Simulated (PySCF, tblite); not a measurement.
**allene (C3H4): infrared bands, NMR shifts and spin-spin couplings**

Wanted: the infrared bands, NMR shifts and spin-spin couplings of allene (C3H4) (`C=C=C`), by calculation.

Computed with tblite 0.8.0 and PySCF 2.14.0, with density-fitted response routines of our own, on a single molecule in the gas phase. Atoms are numbered from 0 throughout.

### Step 1. The molecule as given

7 atoms, charge 0, multiplicity 1; geometry from: GFN2-xTB.

Bonds of the start (Å): C0–C1 1.29, C1–C2 1.29, C0–H3 1.08, C0–H4 1.08, C2–H5 1.08, C2–H6 1.08.

### Step 2. Infrared spectrum with GFN2-xTB

The job: settings as JSON, then the geometry in Å.

```
{"job": {"kind": "ir", "xc": "GFN2-xTB", "basis": "xTB"}, "charge": 0, "multiplicity": 1}
C     -1.293069    -0.002339     0.003280
C      0.000387     0.000064    -0.003531
C      1.293966     0.003548    -0.010953
H     -1.857849     0.621929     0.677129
H     -1.862806    -0.628697    -0.664373
H      1.855612     0.677738    -0.637488
H      1.867094    -0.667338     0.608858
```

**Question.** This job is followed by: GIAO PBE0/pcSseg-1 NMR shielding, non-relativistic, gas phase; B3LYP/pcJ-1 indirect spin-spin coupling, non-relativistic, gas phase. What will the session give for the following? strongest single infrared mode (GFN2-xTB); zero-point energy (GFN2-xTB); 13C shifts against TMS (PBE0/pcSseg-1, means over atoms taken as alike); 1H shifts against TMS (PBE0/pcSseg-1, means over atoms taken as alike); largest coupling of the table (B3LYP/pcJ-1).

As calculated:

| quantity | value |
| --- | --- |
| strongest single infrared mode (GFN2-xTB) | 2105 cm⁻¹, 156 km/mol |
| zero-point energy (GFN2-xTB) | 33.6 kcal/mol |
| 13C shifts against TMS (PBE0/pcSseg-1, means over atoms taken as alike) | 224.9, 77.4 ppm |
| 1H shifts against TMS (PBE0/pcSseg-1, means over atoms taken as alike) | 4.89 ppm |
| measured, and computed on the same scale | C0 σ 115.1, 109.6; C1 σ -29.4, -38.0 ppm |
| largest coupling of the table (B3LYP/pcJ-1) | 1J(C,H) C0–H3, 174.5 Hz |

All 15 modes are real, so the xTB geometry is a minimum. The strongest single mode, at 2105 cm⁻¹, moves mainly C1. GFN2-xTB is a fitted tight-binding method: band positions and strengths are rough. Its intensities can rank the bands wrongly. The most deshielded carbon is C1 (central carbon of an allene), at 224.9 ppm: the central sp carbon of an allene is among the most deshielded carbons of hydrocarbons. At PBE0/pcSseg-1: The widest tensor belongs to C0, C2: span 151 ppm, with a paramagnetic part of -150 ppm. 2 measured 13C shieldings can be compared: mean absolute error 7.1 ppm, mean signed error -7.1 ppm. Vibration and temperature are missing from the calculation, so part of the miss against the measured shifts is not the functional's. In the run at B3LYP/pcJ-1, the largest coupling of the table is C0–H3 (mean over like pairs), 174.5 Hz, of which the Fermi-contact term gives 172.8 Hz. The 2 measured couplings differ from the computed sizes by 11.9 Hz on average; vibrational averaging and surroundings are not included.

**Sources of the measured values.**

A. A. Auer, PhD thesis, Mainz 2002 (Auer, Gauss, Stanton, JCP 2003, 118, 10407) reports, for the gas: 13C shielding of C0, C2 115.1 ppm; 13C shielding of C1 -29.4 ppm.

Wall times with 7 atoms in the input, where recorded: PBE0/pcSseg-1 NMR shielding, 3.1 s; B3LYP/pcJ-1 indirect spin-spin coupling, 6.8 s. They ran on one thread (processor not recorded). This isn't a like-for-like benchmark.
